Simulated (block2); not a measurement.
# DMRG/STO-3G run of CHNS (isothiocyanic acid)

What is the energy change on altering one bond length of CHNS (isothiocyanic acid) at DMRG/STO-3G? Input form: a Python script.

The calculation is run with block2 0.5.4.

3 further runs of the same task are left out: 1 that didn't finish, 2 set aside as unsound or not needed.

**1. The system as given**

The species is CHNS (4 atoms), meant as a singlet with charge 0. SMILES: `N=C=S`. Geometry: relaxed at PBE0-D4/def2-TZVP.

Bond lengths: N1–C2 1.197 Å, C2–S3 1.563 Å, N1–H4 1.004 Å. Angles: N1–C2–S3 174.4°, C2–N1–H4 132.5°.

**2. A single-point energy at DMRG/STO-3G**

The input, block2_dmrg.py:

```python
import numpy as np
from pyscf import cc, dft, gto, mcscf, mp, scf
from pyblock2._pyscf.ao2mo import integrals as itg
from pyblock2.driver.core import DMRGDriver, SymmetryTypes

mol = gto.M(atom="""
N     -0.250070     0.634650    -0.475270
C      0.306250    -0.206190     0.170680
S      1.162880    -1.237190     0.975330
H     -1.219070     0.808720    -0.670740
""", basis="sto-3g", spin=0, verbose=4, max_memory=2000)
print("nao: %d" % (mol.nao))
mf = scf.RHF(mol)
mf.conv_tol = 1e-10
mf.max_cycle = 200
mf.kernel()
if not mf.converged:
    mf = mf.newton().run(mf.mo_coeff, mf.mo_occ)
print(f"reference energy: {mf.e_tot:.10f}")
# single-reference ladder for comparison
ref = mf
pt = mp.MP2(ref, frozen=7).run()
mycc = cc.CCSD(ref, frozen=7)
mycc.max_cycle = 150
mycc.kernel()
print(f"MP2 total energy: {pt.e_tot:.10f}")
if mycc.converged:
    print("E(CCSD): %.10f" % (mycc.e_tot))
    print(f"CCSD(T) total energy: {mycc.e_tot + mycc.ccsd_t():.10f}")
    print("T1 diagnostic: %.4f" % (mycc.get_t1_diagnostic()))
# a few density functionals on the same geometry and basis
ks = dft.RKS(mol, xc="tpssh").set(conv_tol=1e-9, verbose=3).run()
if ks.converged:
    print("E(TPSSh): %.8f" % (ks.e_tot))
ks = dft.RKS(mol, xc="bhandhlyp").set(conv_tol=1e-9, verbose=3).run()
if ks.converged:
    print("E(BHLYP): %.8f" % (ks.e_tot))
ks = dft.RKS(mol, xc="camb3lyp").set(conv_tol=1e-9, verbose=3).run()
if ks.converged:
    print(f"E(CAM-B3LYP): {ks.e_tot:.8f}")
ks = dft.RKS(mol, xc="r2scan").set(conv_tol=1e-9, verbose=3).run()
if ks.converged:
    print("E(r2SCAN): %.8f" % (ks.e_tot))
# CCSD natural orbitals
occ_no, mo = mcscf.addons.make_natural_orbitals(cc.CCSD(mf, frozen=7).run())
mf.mo_coeff = mo
ncas, n_elec, spin, ecore, h1e, g2e, orb_sym = itg.get_rhf_integrals(mf, ncore=7, ncas=13, pg_symm=False, g2e_symm=1)
driver = DMRGDriver(scratch="./tmp", symm_type=SymmetryTypes.SU2, stack_mem=1500 << 20, n_threads=1)
# order the orbitals along the chain
idx = driver.orbital_reordering(h1e, g2e, method="fiedler")
print("orbital order:", idx.tolist())
h1e = h1e[np.ix_(idx, idx)]
g2e = g2e[np.ix_(idx, idx, idx, idx)]
orb_sym = np.array(orb_sym)[idx]
driver.initialize_system(n_sites=ncas, n_elec=n_elec, spin=spin, orb_sym=orb_sym)
mpo = driver.get_qc_mpo(h1e=h1e, g2e=g2e, ecore=ecore, iprint=0)
occs = np.array([1.8] * 8 + [0.2] * 5)[idx]
ket = driver.get_random_mps(tag="GS", bond_dim=25, nroots=1, occs=occs)
bond_dims = [25] * 2 + [50] * 3 + [100] * 2
noises = [0.0001] * 2 + [0.0001] * 3 + [1e-05] * 2 + [0]
thrds = [1e-08] * 7
e = driver.dmrg(mpo, ket, n_sweeps=13, tol=1e-06, bond_dims=bond_dims, noises=noises, thrds=thrds, iprint=1)
ms, dws, es = driver.get_dmrg_results()
print("DW: %.3e" % (dws[-1]))
print("E(final): %.10f" % (e))
# exact diagonalisation in the same space
ci = mcscf.CASCI(mf, 13, (8, 8))
ci.fix_spin_(ss=0)
ci.fcisolver.conv_tol = 1e-10
ci.fcisolver.max_cycle = 200
ci.kernel()
print("FCI energy: %.10f" % (ci.e_tot))
```

Command:

```sh
$ python block2_dmrg.py
```

Log:

```text
[INPUT] verbose = 4
[INPUT] num. atoms = 4
[INPUT] num. electrons = 30
[INPUT] charge = 0
[INPUT] spin (= nelec alpha-beta = 2S) = 0
[INPUT] symmetry False subgroup None
[INPUT] Mole.unit = angstrom
[INPUT] Symbol           X                Y                Z      unit          X                Y                Z       unit  Magmom
[INPUT]  1 N     -0.250070000000   0.634650000000  -0.475270000000 AA   -0.472563811970   1.199314684955  -0.898130135222 Bohr   0.0
[INPUT]  2 C      0.306250000000  -0.206190000000   0.170680000000 AA    0.578728625648  -0.389642629624   0.322538454941 Bohr   0.0
[INPUT]  3 S      1.162880000000  -1.237190000000   0.975330000000 AA    2.197524715734  -2.337950264051   1.843106581072 Bohr   0.0
[INPUT]  4 H     -1.219070000000   0.808720000000  -0.670740000000 AA   -2.303708426674   1.528259311458  -1.267514900791 Bohr   0.0

nuclear repulsion = 80.2012613194395
number of shells = 12
number of NR pGTOs = 60
number of NR cGTOs = 20
basis = sto-3g
ecp = {}
CPU time:         0.78
nao: 20

******** <class 'pyscf.scf.hf.RHF'> ********
method = RHF
initial guess = minao
damping factor = 0
level_shift factor = 0
DIIS = <class 'pyscf.scf.diis.CDIIS'>
diis_start_cycle = 1
diis_space = 8
diis_damp = 0
SCF conv_tol = 1e-10
SCF conv_tol_grad = None
SCF max_cycles = 200
direct_scf = True
direct_scf_tol = 1e-13
chkfile to save SCF result = tmplldm0sxv
max_memory 2000 MB (current use 109 MB)
Set gradient conv threshold to 1e-05
Initial guess from minao.
init E= -485.266811706641
  HOMO = -0.236890192748654  LUMO = 0.139856079807985  gap/eV = 10.25179
cycle= 1 E= -484.748666425625  delta_E= 0.518  |g|= 0.491  |ddm|= 3.07
  HOMO = -0.217906563595684  LUMO = 0.20018852397765  gap/eV = 11.37695
cycle= 2 E= -484.797911499133  delta_E= -0.0492  |g|= 0.305  |ddm|= 1.07
  HOMO = -0.241819720033871  LUMO = 0.257436534926183  gap/eV = 13.58545
cycle= 3 E= -484.827855764747  delta_E= -0.0299  |g|= 0.0346  |ddm|= 0.449
  HOMO = -0.243732884191243  LUMO = 0.253801053845184  gap/eV = 13.53859
cycle= 4 E= -484.82837503522  delta_E= -0.000519  |g|= 0.016  |ddm|= 0.0797
  HOMO = -0.245714641107074  LUMO = 0.254519664995069  gap/eV = 13.61207
cycle= 5 E= -484.82851480095  delta_E= -0.00014  |g|= 0.00559  |ddm|= 0.0335
  HOMO = -0.245184026198406  LUMO = 0.25399847534714  gap/eV = 13.58345
cycle= 6 E= -484.82855779655  delta_E= -4.3e-05  |g|= 0.00195  |ddm|= 0.0254
  HOMO = -0.245432808428761  LUMO = 0.254212833440143  gap/eV = 13.59605
cycle= 7 E= -484.828565954297  delta_E= -8.16e-06  |g|= 0.000816  |ddm|= 0.0123
  HOMO = -0.24553976181376  LUMO = 0.254102560117497  gap/eV = 13.59596
cycle= 8 E= -484.828567229947  delta_E= -1.28e-06  |g|= 0.000126  |ddm|= 0.00621
  HOMO = -0.245548596650105  LUMO = 0.254135614198157  gap/eV = 13.59710
cycle= 9 E= -484.828567246783  delta_E= -1.68e-08  |g|= 1.33e-05  |ddm|= 0.000717
  HOMO = -0.245547988667133  LUMO = 0.254134895076938  gap/eV = 13.59706
cycle= 10 E= -484.828567246909  delta_E= -1.26e-10  |g|= 2.46e-06  |ddm|= 4.81e-05
  HOMO = -0.245548115541085  LUMO = 0.254135016715711  gap/eV = 13.59707
cycle= 11 E= -484.828567246913  delta_E= -4.21e-12  |g|= 5.22e-07  |ddm|= 8.09e-06
  HOMO = -0.245548118108761  LUMO = 0.254134896557888  gap/eV = 13.59707
Extra cycle  E= -484.828567246913  delta_E=    0  |g|= 2.91e-07  |ddm|= 1.18e-06
converged SCF energy = -484.828567246913
reference energy: -484.8285672469

******** <class 'pyscf.mp.mp2.RMP2'> ********
nocc = 8, nmo = 13
frozen orbitals 7
max_memory 2000 MB (current use 124 MB)
E(RMP2) = -485.00684826505  E_corr = -0.178281018137134
E(SCS-RMP2) = -485.003488317659  E_corr = -0.174921070746069
E_corr(same-spin) = -0.0450186357905667
E_corr(oppo-spin) = -0.133262382346567

******** <class 'pyscf.cc.ccsd.CCSD'> ********
CC2 = 0
CCSD nocc = 8, nmo = 13
frozen orbitals 7
max_cycle = 150
direct = 0
conv_tol = 1e-07
conv_tol_normt = 1e-05
diis_space = 6
diis_start_cycle = 0
diis_start_energy_diff = 1e+09
max_memory 2000 MB (current use 124 MB)
Init t2, MP2 energy = -485.006848255427  E_corr(MP2) -0.178281008513529
Init E_corr(CCSD) = -0.178281008513572
cycle = 1  E_corr(CCSD) = -0.169434430982185  dE = 0.00884657753  norm(t1,t2) = 0.0818296
cycle = 2  E_corr(CCSD) = -0.182121028252434  dE = -0.0126865973  norm(t1,t2) = 0.0288103
cycle = 3  E_corr(CCSD) = -0.18119401477903  dE = 0.000927013473  norm(t1,t2) = 0.0129864
cycle = 4  E_corr(CCSD) = -0.183039870138482  dE = -0.00184585536  norm(t1,t2) = 0.00506826
cycle = 5  E_corr(CCSD) = -0.183205953463538  dE = -0.000166083325  norm(t1,t2) = 0.0011844
cycle = 6  E_corr(CCSD) = -0.18316827462018  dE = 3.76788434e-05  norm(t1,t2) = 0.000446095
cycle = 7  E_corr(CCSD) = -0.183172286163612  dE = -4.01154343e-06  norm(t1,t2) = 0.000154864
cycle = 8  E_corr(CCSD) = -0.183174862468062  dE = -2.57630445e-06  norm(t1,t2) = 5.07566e-05
cycle = 9  E_corr(CCSD) = -0.183175934471757  dE = -1.0720037e-06  norm(t1,t2) = 1.90155e-05
cycle = 10  E_corr(CCSD) = -0.183175454802034  dE = 4.79669723e-07  norm(t1,t2) = 6.66191e-06
cycle = 11  E_corr(CCSD) = -0.183175649794571  dE = -1.94992537e-07  norm(t1,t2) = 2.47767e-06
cycle = 12  E_corr(CCSD) = -0.183175521113214  dE = 1.28681357e-07  norm(t1,t2) = 7.3388e-07
cycle = 13  E_corr(CCSD) = -0.183175511115676  dE = 9.99753799e-09  norm(t1,t2) = 2.63754e-07
CCSD converged
E(CCSD) = -485.011742758029  E_corr = -0.1831755111156763
MP2 total energy: -485.0068482651
E(CCSD): -485.0117427580
CCSD(T) correction = -0.0138647218378252
CCSD(T) total energy: -485.0256074799
T1 diagnostic: 0.0204
radial grids:
    Treutler-Ahlrichs [JCP 102, 346 (1995); DOI:10.1063/1.469408] (M4) radial grids

becke partition: Becke, JCP 88, 2547 (1988); DOI:10.1063/1.454033
pruning grids: <function nwchem_prune at 0xfdc8912c8180>
grids dens level: 3
symmetrized grids: False
atomic radii adjust function: <function treutler_atomic_radii_adjust at 0xfdc8912c8680>
tot grids = 56712
converged SCF energy = -486.043029746402
E(TPSSh): -486.04302975
radial grids:
    Treutler-Ahlrichs [JCP 102, 346 (1995); DOI:10.1063/1.469408] (M4) radial grids

becke partition: Becke, JCP 88, 2547 (1988); DOI:10.1063/1.454033
pruning grids: <function nwchem_prune at 0xfdc8912c8180>
grids dens level: 3
symmetrized grids: False
atomic radii adjust function: <function treutler_atomic_radii_adjust at 0xfdc8912c8680>
tot grids = 56712
converged SCF energy = -485.939059972491
E(BHLYP): -485.93905997
radial grids:
    Treutler-Ahlrichs [JCP 102, 346 (1995); DOI:10.1063/1.469408] (M4) radial grids

becke partition: Becke, JCP 88, 2547 (1988); DOI:10.1063/1.454033
pruning grids: <function nwchem_prune at 0xfdc8912c8180>
grids dens level: 3
symmetrized grids: False
atomic radii adjust function: <function treutler_atomic_radii_adjust at 0xfdc8912c8680>
tot grids = 56712
converged SCF energy = -485.916661324264
E(CAM-B3LYP): -485.91666132
radial grids:
    Treutler-Ahlrichs [JCP 102, 346 (1995); DOI:10.1063/1.469408] (M4) radial grids

becke partition: Becke, JCP 88, 2547 (1988); DOI:10.1063/1.454033
pruning grids: <function nwchem_prune at 0xfdc8912c8180>
grids dens level: 3
symmetrized grids: False
atomic radii adjust function: <function treutler_atomic_radii_adjust at 0xfdc8912c8680>
tot grids = 56712
converged SCF energy = -485.948816999018
E(r2SCAN): -485.94881700

******** <class 'pyscf.cc.ccsd.CCSD'> ********
CC2 = 0
CCSD nocc = 8, nmo = 13
frozen orbitals 7
max_cycle = 50
direct = 0
conv_tol = 1e-07
conv_tol_normt = 1e-05
diis_space = 6
diis_start_cycle = 0
diis_start_energy_diff = 1e+09
max_memory 2000 MB (current use 146 MB)
Init t2, MP2 energy = -485.006848255427  E_corr(MP2) -0.178281008513529
Init E_corr(CCSD) = -0.178281008513572
cycle = 1  E_corr(CCSD) = -0.169434430982185  dE = 0.00884657753  norm(t1,t2) = 0.0818296
cycle = 2  E_corr(CCSD) = -0.182121028252434  dE = -0.0126865973  norm(t1,t2) = 0.0288103
cycle = 3  E_corr(CCSD) = -0.18119401477903  dE = 0.000927013473  norm(t1,t2) = 0.0129864
cycle = 4  E_corr(CCSD) = -0.183039870138482  dE = -0.00184585536  norm(t1,t2) = 0.00506826
cycle = 5  E_corr(CCSD) = -0.183205953463538  dE = -0.000166083325  norm(t1,t2) = 0.0011844
cycle = 6  E_corr(CCSD) = -0.18316827462018  dE = 3.76788434e-05  norm(t1,t2) = 0.000446095
cycle = 7  E_corr(CCSD) = -0.183172286163612  dE = -4.01154343e-06  norm(t1,t2) = 0.000154864
cycle = 8  E_corr(CCSD) = -0.183174862468062  dE = -2.57630445e-06  norm(t1,t2) = 5.07566e-05
cycle = 9  E_corr(CCSD) = -0.183175934471757  dE = -1.0720037e-06  norm(t1,t2) = 1.90155e-05
cycle = 10  E_corr(CCSD) = -0.183175454802034  dE = 4.79669723e-07  norm(t1,t2) = 6.66191e-06
cycle = 11  E_corr(CCSD) = -0.183175649794571  dE = -1.94992537e-07  norm(t1,t2) = 2.47767e-06
cycle = 12  E_corr(CCSD) = -0.183175521113214  dE = 1.28681357e-07  norm(t1,t2) = 7.3388e-07
cycle = 13  E_corr(CCSD) = -0.183175511115676  dE = 9.99753799e-09  norm(t1,t2) = 2.63754e-07
CCSD converged
E(CCSD) = -485.011742758029  E_corr = -0.1831755111156763
cycle = 1  norm(lambda1,lambda2) = 0.0418539
cycle = 2  norm(lambda1,lambda2) = 0.00890908
cycle = 3  norm(lambda1,lambda2) = 0.00384177
cycle = 4  norm(lambda1,lambda2) = 0.00170889
cycle = 5  norm(lambda1,lambda2) = 0.000581036
cycle = 6  norm(lambda1,lambda2) = 0.000320533
cycle = 7  norm(lambda1,lambda2) = 9.79864e-05
cycle = 8  norm(lambda1,lambda2) = 3.19776e-05
cycle = 9  norm(lambda1,lambda2) = 8.07207e-06
orbital order: [11, 3, 12, 1, 5, 8, 10, 4, 7, 6, 9, 0, 2]

Sweep =    0 | Direction =  forward | Bond dimension =   25 | Noise =  1.00e-04 | Dav threshold =  1.00e-08
Time elapsed =      0.444 | E =    -484.9768885963 | DW = 1.69350e-05

Sweep =    1 | Direction = backward | Bond dimension =   25 | Noise =  1.00e-04 | Dav threshold =  1.00e-08
Time elapsed =      0.972 | E =    -485.0105063280 | DE = -3.36e-02 | DW = 3.37677e-04

Sweep =    2 | Direction =  forward | Bond dimension =   50 | Noise =  1.00e-04 | Dav threshold =  1.00e-08
Time elapsed =      1.884 | E =    -485.0214801074 | DE = -1.10e-02 | DW = 4.47067e-05

Sweep =    3 | Direction = backward | Bond dimension =   50 | Noise =  1.00e-04 | Dav threshold =  1.00e-08
Time elapsed =      3.134 | E =    -485.0246131656 | DE = -3.13e-03 | DW = 1.55151e-04

Sweep =    4 | Direction =  forward | Bond dimension =   50 | Noise =  1.00e-04 | Dav threshold =  1.00e-08
Time elapsed =      4.302 | E =    -485.0248469990 | DE = -2.34e-04 | DW = 1.74929e-04

Sweep =    5 | Direction = backward | Bond dimension =  100 | Noise =  1.00e-05 | Dav threshold =  1.00e-08
Time elapsed =      6.542 | E =    -485.0261848086 | DE = -1.34e-03 | DW = 1.82173e-05

Sweep =    6 | Direction =  forward | Bond dimension =  100 | Noise =  1.00e-05 | Dav threshold =  1.00e-08
Time elapsed =      9.978 | E =    -485.0263569150 | DE = -1.72e-04 | DW = 3.73581e-05

Sweep =    7 | Direction = backward | Bond dimension =  100 | Noise =  0.00e+00 | Dav threshold =  1.00e-07
Time elapsed =     12.909 | E =    -485.0264533684 | DE = -9.65e-05 | DW = 3.94915e-05

Sweep =    8 | Direction =  forward | Bond dimension =  100 | Noise =  0.00e+00 | Dav threshold =  1.00e-07
Time elapsed =     15.896 | E =    -485.0264550486 | DE = -1.68e-06 | DW = 3.92136e-05

Sweep =    9 | Direction = backward | Bond dimension =  100 | Noise =  0.00e+00 | Dav threshold =  1.00e-07
Time elapsed =     18.781 | E =    -485.0264582060 | DE = -3.16e-06 | DW = 3.93874e-05

Sweep =   10 | Direction =  forward | Bond dimension =  100 | Noise =  0.00e+00 | Dav threshold =  1.00e-07
Time elapsed =     21.757 | E =    -485.0264579816 | DE = 2.24e-07 | DW = 3.90542e-05

DW: 3.905e-05
E(final): -485.0264579816

******** <class 'pyscf.mcscf.casci.CASCI'> ********
CAS (8e+8e, 13o), ncore = 7, nvir = 0
natorb = False
canonicalization = True
sorting_mo_energy = False
max_memory 2000 MB (current use 284 MB)
******** <class 'pyscf.fci.addons.SpinPenaltyFCISolver'> ********
max. cycles = 200
conv_tol = 1e-10
davidson only = True
linear dependence = 1e-12
level shift = 0.001
max iter space = 12
max_memory 2000 MB
nroots = 1
pspace_size = 400
spin = None
Density matrix diagonal elements [1.99769212 1.98778936 1.96457232 1.97678212 1.96876379 1.95830022
 1.93074359 1.93558599 0.10880582 0.09977521 0.0355592  0.02109657
 0.01453369]
CASCI converged
CASCI E = -485.026732113397  E(CI) = -52.7008655036119  S^2 = 0.0000000
FCI energy: -485.0267321134
```

Run time: 2.1 min. Hardware: 1 thread of Arm Neoverse N1, shared host; peak memory 0.61 GiB.

(Part 1 of 2 ends here.)
